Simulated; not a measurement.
# PN (singlet): B2PLYP, PBE-QIDH, RKS PBE0 over a scan of the distance N1–P2, 6-31G, part 2 of 3

Gaussian basis; 6-31G, all electrons in the functionals, frozen cores in the correlation of double hybrids and RPA. Earlier steps stand in the parts before.

## Step 12: B2PLYP, 5.074 Å

in.yaml reads:

```yaml
crystal:
  periodic: [false, false, false]
  atoms:
    - {symbol: N, position_ang: [0.000000, 0.000000, 0.000000]}
    - {symbol: P, position_ang: [0.000000, 0.000000, 5.074000]}
basis:
  gaussian: {orbitals: 6-31G}
magnetization: {spin_polarized: true, initial_magnetization: 0}
hamiltonian: {xc: {name: B2PLYP}}
correlation: {electrons: outside_noble_gas}
```

Started as:

```
$ dft run in.yaml --threads 1 --pin off --events-out ev --progress --plain --max-ram 2393MiB
```

The log of the run, shortened:

```text
Functional definition: B2PLYP
  name "B2PLYP"
  cite "Grimme, J. Chem. Phys. 124, 034108 (2006) doi:10.1063/1.2148954"
  cite "Becke, Phys. Rev. A 38, 3098 (1988) doi:10.1103/PhysRevA.38.3098"
  cite "Lee, Yang & Parr, Phys. Rev. B 37, 785 (1988) doi:10.1103/PhysRevB.37.785"
[...]
272 factors; integrals over basis functions are off by at most 1.8e-4 eV
[...]
mean field -10765.17919462 eV, -395.6130385018 hartree, gradient 9.0e-6 eV, S^2 3.002950; 2 other end points of the search recorded, 0 dependent functions left out
6 core orbitals not correlated: weight in the atoms' cores, before any rotation towards them, 1.000 or more for the frozen orbitals, at most 0.000 for the correlated occupied ones
reference -10765.17932254 eV, -395.6130432028 hartree; 5, 5 occupied and 11, 11 virtual orbitals, 272 factors
second order -1.24940446 eV of doubles, -0.00000000 eV of singles
Total energy: -10765.51666175 eV, -395.6254401899 hartree
```

It took 6.5 s on 1 thread of Arm Neoverse V1, shared host.

From the report: ⟨S²⟩ of the determinant 3.003 (pure singlet: 0.00). The determinant is far from a pure spin state, so its energy mixes those of several spin states (harmless only where they are near-degenerate, as at dissociation).

From 1.479 Å: +98.0 kcal/mol.

## Step 13: PBE-QIDH, 1.199 Å

in.yaml reads:

```yaml
crystal:
  periodic: [false, false, false]
  atoms:
    - {symbol: N, position_ang: [0.000000, 0.000000, 0.000000]}
    - {symbol: P, position_ang: [0.000000, 0.000000, 1.199000]}
basis:
  gaussian: {orbitals: 6-31G}
hamiltonian: {xc: {name: PBE-QIDH}}
correlation: {electrons: outside_noble_gas}
```

The command is unchanged.

The log of the run, shortened:

```text
Functional definition: PBE-QIDH
  name "PBE-QIDH"
  cite "Brémond, Sancho-García, Pérez-Jiménez & Adamo, J. Chem. Phys. 141, 031101 (2014) doi:10.1063/1.4890314"
  cite "Perdew, Burke & Ernzerhof, Phys. Rev. Lett. 77, 3865 (1996) doi:10.1103/PhysRevLett.77.3865"
[...]
275 factors; integrals over basis functions are off by at most 7.5e-5 eV
[...]
mean field -10757.12073921 eV, -395.3168957277 hartree, gradient 2.3e-6 eV, S^2 0.000000; 0 other end points of the search recorded, 0 dependent functions left out
6 core orbitals not correlated: weight in the atoms' cores, before any rotation towards them, 1.000 or more for the frozen orbitals, at most 0.000 for the correlated occupied ones
reference -10757.12074600 eV, -395.3168959770 hartree; 5, 5 occupied and 11, 11 virtual orbitals, 275 factors
second order -5.39278680 eV of doubles, -0.00000000 eV of singles
Total energy: -10758.91834160 eV, -395.3829563969 hartree
```

It took 0.45 s on 1 thread of Arm Neoverse V1, shared host.

## Step 14: PBE-QIDH, 1.309 Å

Changes to in.yaml since step 13:

```diff
@@ -4,3 +4,3 @@
     - {symbol: N, position_ang: [0.000000, 0.000000, 0.000000]}
-    - {symbol: P, position_ang: [0.000000, 0.000000, 1.199000]}
+    - {symbol: P, position_ang: [0.000000, 0.000000, 1.309000]}
 basis:
```

Launched as before.

The log of the run, shortened:

```text
Functional definition: PBE-QIDH
  name "PBE-QIDH"
  cite "Brémond, Sancho-García, Pérez-Jiménez & Adamo, J. Chem. Phys. 141, 031101 (2014) doi:10.1063/1.4890314"
  cite "Perdew, Burke & Ernzerhof, Phys. Rev. Lett. 77, 3865 (1996) doi:10.1103/PhysRevLett.77.3865"
[...]
273 factors; integrals over basis functions are off by at most 8.2e-5 eV
[...]
mean field -10761.22980146 eV, -395.4679009803 hartree, gradient 4.7e-6 eV, S^2 0.000000; 0 other end points of the search recorded, 0 dependent functions left out
6 core orbitals not correlated: weight in the atoms' cores, before any rotation towards them, 1.000 or more for the frozen orbitals, at most 0.000 for the correlated occupied ones
reference -10761.22980849 eV, -395.4679012385 hartree; 5, 5 occupied and 11, 11 virtual orbitals, 273 factors
second order -5.94302692 eV of doubles, -0.00000000 eV of singles
Total energy: -10763.21081747 eV, -395.5407019755 hartree
```

It took 0.45 s on 1 thread of Arm Neoverse V1, shared host.

## Step 15: PBE-QIDH, 1.479 Å

in.yaml reads:

```yaml
crystal:
  periodic: [false, false, false]
  atoms:
    - {symbol: N, position_ang: [0.000000, 0.000000, 0.000000]}
    - {symbol: P, position_ang: [0.000000, 0.000000, 1.479400]}
basis:
  gaussian: {orbitals: 6-31G}
magnetization: {spin_polarized: true, initial_magnetization: 0}
hamiltonian: {xc: {name: PBE-QIDH}}
correlation: {electrons: outside_noble_gas}
```

The command is unchanged.

The log of the run, shortened:

```text
Functional definition: PBE-QIDH
  name "PBE-QIDH"
  cite "Brémond, Sancho-García, Pérez-Jiménez & Adamo, J. Chem. Phys. 141, 031101 (2014) doi:10.1063/1.4890314"
  cite "Perdew, Burke & Ernzerhof, Phys. Rev. Lett. 77, 3865 (1996) doi:10.1103/PhysRevLett.77.3865"
[...]
272 factors; integrals over basis functions are off by at most 1.1e-4 eV
[...]
mean field -10763.33194335 eV, -395.5451532697 hartree, gradient 3.2e-6 eV, S^2 0.137046; 3 other end points of the search recorded, 0 dependent functions left out
6 core orbitals not correlated: weight in the atoms' cores, before any rotation towards them, 1.000 or more for the frozen orbitals, at most 0.000 for the correlated occupied ones
reference -10763.33195021 eV, -395.5451535219 hartree; 5, 5 occupied and 11, 11 virtual orbitals, 272 factors
second order -6.51697331 eV of doubles, -0.00000000 eV of singles
Total energy: -10765.50427465 eV, -395.6249849725 hartree
```

Run time: 1.4 s. Hardware: 1 thread of Arm Neoverse V1, shared host.

From the report: ⟨S²⟩ of the determinant 0.137 (pure singlet: 0.00).

## Step 16: PBE-QIDH, 1.596 Å

Changes to in.yaml since step 15:

```diff
@@ -4,3 +4,3 @@
     - {symbol: N, position_ang: [0.000000, 0.000000, 0.000000]}
-    - {symbol: P, position_ang: [0.000000, 0.000000, 1.479400]}
+    - {symbol: P, position_ang: [0.000000, 0.000000, 1.596000]}
 basis:
```

Launched as before.

The log of the run, shortened:

```text
Functional definition: PBE-QIDH
  name "PBE-QIDH"
  cite "Brémond, Sancho-García, Pérez-Jiménez & Adamo, J. Chem. Phys. 141, 031101 (2014) doi:10.1063/1.4890314"
  cite "Perdew, Burke & Ernzerhof, Phys. Rev. Lett. 77, 3865 (1996) doi:10.1103/PhysRevLett.77.3865"
[...]
272 factors; integrals over basis functions are off by at most 1.3e-4 eV
[...]
mean field -10763.49587155 eV, -395.5511775201 hartree, gradient 2.2e-6 eV, S^2 0.745319; 4 other end points of the search recorded, 0 dependent functions left out
6 core orbitals not correlated: weight in the atoms' cores, before any rotation towards them, 1.000 or more for the frozen orbitals, at most 0.000 for the correlated occupied ones
reference -10763.49587840 eV, -395.5511777716 hartree; 5, 5 occupied and 11, 11 virtual orbitals, 272 factors
second order -4.96311588 eV of doubles, -0.00000000 eV of singles
Total energy: -10765.15025036 eV, -395.6119748198 hartree
```

Wall time 2.4 s (1 thread of Arm Neoverse V1, shared host).

From the report: ⟨S²⟩ of the determinant 0.745 (pure singlet: 0.00). The determinant is far from a pure spin state, so its energy mixes those of several spin states (harmless only where they are near-degenerate, as at dissociation).

From 1.479 Å: +8.2 kcal/mol.

## Step 17: PBE-QIDH, 1.812 Å

Changes to in.yaml since step 16:

```diff
@@ -4,3 +4,3 @@
     - {symbol: N, position_ang: [0.000000, 0.000000, 0.000000]}
-    - {symbol: P, position_ang: [0.000000, 0.000000, 1.596000]}
+    - {symbol: P, position_ang: [0.000000, 0.000000, 1.812000]}
 basis:
```

The command is unchanged.

The log of the run, shortened:

```text
Functional definition: PBE-QIDH
  name "PBE-QIDH"
  cite "Brémond, Sancho-García, Pérez-Jiménez & Adamo, J. Chem. Phys. 141, 031101 (2014) doi:10.1063/1.4890314"
  cite "Perdew, Burke & Ernzerhof, Phys. Rev. Lett. 77, 3865 (1996) doi:10.1103/PhysRevLett.77.3865"
[...]
272 factors; integrals over basis functions are off by at most 1.5e-4 eV
[...]
mean field -10763.07663465 eV, -395.5357708479 hartree, gradient 5.0e-6 eV, S^2 1.442534; 4 other end points of the search recorded, 0 dependent functions left out
6 core orbitals not correlated: weight in the atoms' cores, before any rotation towards them, 1.000 or more for the frozen orbitals, at most 0.000 for the correlated occupied ones
reference -10763.07664147 eV, -395.5357710986 hartree; 5, 5 occupied and 11, 11 virtual orbitals, 272 factors
second order -3.56003615 eV of doubles, -0.00000000 eV of singles
Total energy: -10764.26332019 eV, -395.5793807371 hartree
```

Run time: 2.3 s. Hardware: 1 thread of Arm Neoverse V1, shared host.

From the report: ⟨S²⟩ of the determinant 1.443 (pure singlet: 0.00). The determinant is far from a pure spin state, so its energy mixes those of several spin states (harmless only where they are near-degenerate, as at dissociation).

From 1.479 Å: +28.6 kcal/mol.

## Step 18: PBE-QIDH, 1.998 Å

Changes to in.yaml since step 17:

```diff
@@ -4,3 +4,3 @@
     - {symbol: N, position_ang: [0.000000, 0.000000, 0.000000]}
-    - {symbol: P, position_ang: [0.000000, 0.000000, 1.812000]}
+    - {symbol: P, position_ang: [0.000000, 0.000000, 1.998000]}
 basis:
```

Launched as before.

The log of the run, shortened:

```text
Functional definition: PBE-QIDH
  name "PBE-QIDH"
  cite "Brémond, Sancho-García, Pérez-Jiménez & Adamo, J. Chem. Phys. 141, 031101 (2014) doi:10.1063/1.4890314"
  cite "Perdew, Burke & Ernzerhof, Phys. Rev. Lett. 77, 3865 (1996) doi:10.1103/PhysRevLett.77.3865"
[...]
272 factors; integrals over basis functions are off by at most 1.6e-4 eV
[...]
mean field -10762.52964927 eV, -395.5156695060 hartree, gradient 5.2e-6 eV, S^2 1.843297; 6 other end points of the search recorded, 0 dependent functions left out
6 core orbitals not correlated: weight in the atoms' cores, before any rotation towards them, 1.000 or more for the frozen orbitals, at most 0.000 for the correlated occupied ones
reference -10762.52965585 eV, -395.5156697480 hartree; 5, 5 occupied and 11, 11 virtual orbitals, 272 factors
second order -2.89970089 eV of doubles, -0.00000000 eV of singles
Total energy: -10763.49622282 eV, -395.5511904287 hartree
```

It took 2.9 s on 1 thread of Arm Neoverse V1, shared host.

From the report: ⟨S²⟩ of the determinant 1.843 (pure singlet: 0.00). The determinant is far from a pure spin state, so its energy mixes those of several spin states (harmless only where they are near-degenerate, as at dissociation).

From 1.479 Å: +46.3 kcal/mol.

## Step 19: PBE-QIDH, 2.337 Å

Changes to in.yaml since step 18:

```diff
@@ -4,3 +4,3 @@
     - {symbol: N, position_ang: [0.000000, 0.000000, 0.000000]}
-    - {symbol: P, position_ang: [0.000000, 0.000000, 1.998000]}
+    - {symbol: P, position_ang: [0.000000, 0.000000, 2.337000]}
 basis:
```

Launched as before.

The log of the run, shortened:

```text
Functional definition: PBE-QIDH
  name "PBE-QIDH"
  cite "Brémond, Sancho-García, Pérez-Jiménez & Adamo, J. Chem. Phys. 141, 031101 (2014) doi:10.1063/1.4890314"
  cite "Perdew, Burke & Ernzerhof, Phys. Rev. Lett. 77, 3865 (1996) doi:10.1103/PhysRevLett.77.3865"
[...]
272 factors; integrals over basis functions are off by at most 1.6e-4 eV
[...]
mean field -10761.95884746 eV, -395.4946929263 hartree, gradient 3.5e-6 eV, S^2 2.511291; 2 other end points of the search recorded, 0 dependent functions left out
6 core orbitals not correlated: weight in the atoms' cores, before any rotation towards them, 1.000 or more for the frozen orbitals, at most 0.000 for the correlated occupied ones
reference -10761.95885446 eV, -395.4946931836 hartree; 5, 5 occupied and 11, 11 virtual orbitals, 272 factors
second order -1.79814474 eV of doubles, -0.00000000 eV of singles
Total energy: -10762.55823604 eV, -395.5167200503 hartree
```

It took 3.1 s on 1 thread of Arm Neoverse V1, shared host.

From the report: ⟨S²⟩ of the determinant 2.511 (pure singlet: 0.00). The determinant is far from a pure spin state, so its energy mixes those of several spin states (harmless only where they are near-degenerate, as at dissociation).

From 1.479 Å: +67.9 kcal/mol.

## Step 20: PBE-QIDH, 2.677 Å

Changes to in.yaml since step 19:

```diff
@@ -4,3 +4,3 @@
     - {symbol: N, position_ang: [0.000000, 0.000000, 0.000000]}
-    - {symbol: P, position_ang: [0.000000, 0.000000, 2.337000]}
+    - {symbol: P, position_ang: [0.000000, 0.000000, 2.677000]}
 basis:
```

Launched as before.

The log of the run, shortened:

```text
Functional definition: PBE-QIDH
  name "PBE-QIDH"
  cite "Brémond, Sancho-García, Pérez-Jiménez & Adamo, J. Chem. Phys. 141, 031101 (2014) doi:10.1063/1.4890314"
  cite "Perdew, Burke & Ernzerhof, Phys. Rev. Lett. 77, 3865 (1996) doi:10.1103/PhysRevLett.77.3865"
[...]
272 factors; integrals over basis functions are off by at most 1.7e-4 eV
[...]
mean field -10761.81317436 eV, -395.4893395386 hartree, gradient 4.5e-6 eV, S^2 2.816545; 5 other end points of the search recorded, 0 dependent functions left out
6 core orbitals not correlated: weight in the atoms' cores, before any rotation towards them, 1.000 or more for the frozen orbitals, at most 0.000 for the correlated occupied ones
reference -10761.81318137 eV, -395.4893397962 hartree; 5, 5 occupied and 11, 11 virtual orbitals, 272 factors
second order -1.37291523 eV of doubles, -0.00000000 eV of singles
Total energy: -10762.27081977 eV, -395.5061576975 hartree
```

It took 2.9 s on 1 thread of Arm Neoverse V1, shared host.

From the report: ⟨S²⟩ of the determinant 2.817 (pure singlet: 0.00). The determinant is far from a pure spin state, so its energy mixes those of several spin states (harmless only where they are near-degenerate, as at dissociation).

From 1.479 Å: +74.6 kcal/mol.

## Step 21: PBE-QIDH, 3.303 Å

Changes to in.yaml since step 20:

```diff
@@ -4,3 +4,3 @@
     - {symbol: N, position_ang: [0.000000, 0.000000, 0.000000]}
-    - {symbol: P, position_ang: [0.000000, 0.000000, 2.677000]}
+    - {symbol: P, position_ang: [0.000000, 0.000000, 3.303000]}
 basis:
```

The command is unchanged.

The log of the run, shortened:

```text
Functional definition: PBE-QIDH
  name "PBE-QIDH"
  cite "Brémond, Sancho-García, Pérez-Jiménez & Adamo, J. Chem. Phys. 141, 031101 (2014) doi:10.1063/1.4890314"
  cite "Perdew, Burke & Ernzerhof, Phys. Rev. Lett. 77, 3865 (1996) doi:10.1103/PhysRevLett.77.3865"
[...]
272 factors; integrals over basis functions are off by at most 2.0e-4 eV
[...]
mean field -10761.74562760 eV, -395.4868572413 hartree, gradient 1.6e-6 eV, S^2 2.971365; 2 other end points of the search recorded, 0 dependent functions left out
6 core orbitals not correlated: weight in the atoms' cores, before any rotation towards them, 1.000 or more for the frozen orbitals, at most 0.000 for the correlated occupied ones
reference -10761.74563565 eV, -395.4868575370 hartree; 5, 5 occupied and 11, 11 virtual orbitals, 272 factors
second order -1.19517801 eV of doubles, -0.00000000 eV of singles
Total energy: -10762.14402832 eV, -395.5014981976 hartree
```

It took 2.6 s on 1 thread of Arm Neoverse V1, shared host.

From the report: ⟨S²⟩ of the determinant 2.971 (pure singlet: 0.00). The determinant is far from a pure spin state, so its energy mixes those of several spin states (harmless only where they are near-degenerate, as at dissociation).

From 1.479 Å: +77.5 kcal/mol.

## Step 22: PBE-QIDH, 3.925 Å

Changes to in.yaml since step 21:

```diff
@@ -4,3 +4,3 @@
     - {symbol: N, position_ang: [0.000000, 0.000000, 0.000000]}
-    - {symbol: P, position_ang: [0.000000, 0.000000, 3.303000]}
+    - {symbol: P, position_ang: [0.000000, 0.000000, 3.925000]}
 basis:
```

The command is unchanged.

The log of the run, shortened:

```text
Functional definition: PBE-QIDH
  name "PBE-QIDH"
  cite "Brémond, Sancho-García, Pérez-Jiménez & Adamo, J. Chem. Phys. 141, 031101 (2014) doi:10.1063/1.4890314"
  cite "Perdew, Burke & Ernzerhof, Phys. Rev. Lett. 77, 3865 (1996) doi:10.1103/PhysRevLett.77.3865"
[...]
272 factors; integrals over basis functions are off by at most 3.1e-4 eV
[...]
mean field -10761.72466108 eV, -395.4860867356 hartree, gradient 1.6e-6 eV, S^2 2.997801; 2 other end points of the search recorded, 0 dependent functions left out
6 core orbitals not correlated: weight in the atoms' cores, before any rotation towards them, 1.000 or more for the frozen orbitals, at most 0.000 for the correlated occupied ones
reference -10761.72466917 eV, -395.4860870332 hartree; 5, 5 occupied and 11, 11 virtual orbitals, 272 factors
second order -1.16693272 eV of doubles, -0.00000000 eV of singles
Total energy: -10762.11364675 eV, -395.5003816954 hartree
```

Wall time 3.5 s (1 thread of Arm Neoverse V1, shared host).

From the report: ⟨S²⟩ of the determinant 2.998 (pure singlet: 0.00). The determinant is far from a pure spin state, so its energy mixes those of several spin states (harmless only where they are near-degenerate, as at dissociation).

From 1.479 Å: +78.2 kcal/mol.

(Continued in part 3 of 3.)
